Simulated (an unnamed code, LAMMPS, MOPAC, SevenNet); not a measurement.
## How well does each level of theory give the elastic constant C33 of rutile SnO2?

Reference value: 450 GPa (measured, temperature not stated, no zero-point or thermal correction; as tabulated in Oses et al. (2018), arXiv:1811.08464).

Question: What do ionic model grimes2000, PM6 semi-empirical Hartree-Fock (MOPAC), SevenNet-0, LDA, PBE, PBE+SOC, PBEsol+SOC, r²SCAN, HSE06 give, and how far is each from the reference?

Answer: 
```json
[
 {"level (code)": "ionic model grimes2000 (shell model, LAMMPS)", "value (GPa)": "653", "cell (Å³/atom)": "11.63", "difference (%)": "+45"},
 {"level (code)": "PM6 semi-empirical Hartree-Fock (MOPAC)", "value (GPa)": "621", "cell (Å³/atom)": "14.14", "difference (%)": "+38"},
 {"level (code)": "SevenNet-0", "value (GPa)": "340", "cell (Å³/atom)": "12.60", "difference (%)": "-24"},
 {"level (code)": "LDA (unnamed code)", "value (GPa)": "430", "cell (Å³/atom)": "11.86", "difference (%)": "-4.4"},
 {"level (code)": "PBE (unnamed code)", "value (GPa)": "377", "cell (Å³/atom)": "12.58", "difference (%)": "-16.2"},
 {"level (code)": "PBE+SOC (unnamed code)", "value (GPa)": "377", "cell (Å³/atom)": "12.57", "difference (%)": "-16.2"},
 {"level (code)": "PBEsol+SOC (unnamed code)", "value (GPa)": "404", "cell (Å³/atom)": "12.17", "difference (%)": "-10.2"},
 {"level (code)": "r²SCAN (unnamed code)", "value (GPa)": "438", "cell (Å³/atom)": "12.09", "difference (%)": "-2.7"},
 {"level (code)": "HSE06 (unnamed code)", "value (GPa)": "454", "cell (Å³/atom)": "12.02", "difference (%)": "+0.9"}
]
```

The reference's temperature isn't stated, so close values are not ranked against it. Off by more than 25 %, or 35 % on the side where a correction would as a rule narrow the miss (bounds picked here): ionic model grimes2000 (+45 %), PM6 semi-empirical Hartree-Fock (MOPAC) (+38 %).

The reference isn't brought to a static lattice, while the calculations are for one, so the differences are not the levels' errors alone. A static lattice is as a rule stiffer than a warm one, by over a tenth in soft solids.  PM6 semi-empirical Hartree-Fock (MOPAC): the method was fitted mainly to molecules. PM6 semi-empirical Hartree-Fock (MOPAC): the run uses a supercell at the zone centre in place of a k mesh. Each level is taken at its own relaxed cell. Cutoffs differ between the levels. The unnamed code's density-functional and Hartree–Fock values are scalar-relativistic unless marked +SOC, with PAW data made under PBE.

Empirical potentials (ionic model grimes2000) are fitted to chosen data: where that held the value shown, agreement is built in, and what lay outside the fit can be far off. Machine-learned potentials (SevenNet-0) are trained on DFT data: a solid inside that data is no test of them.

Differences are worked out from the printed values.

The unnamed code is a first-principles code.
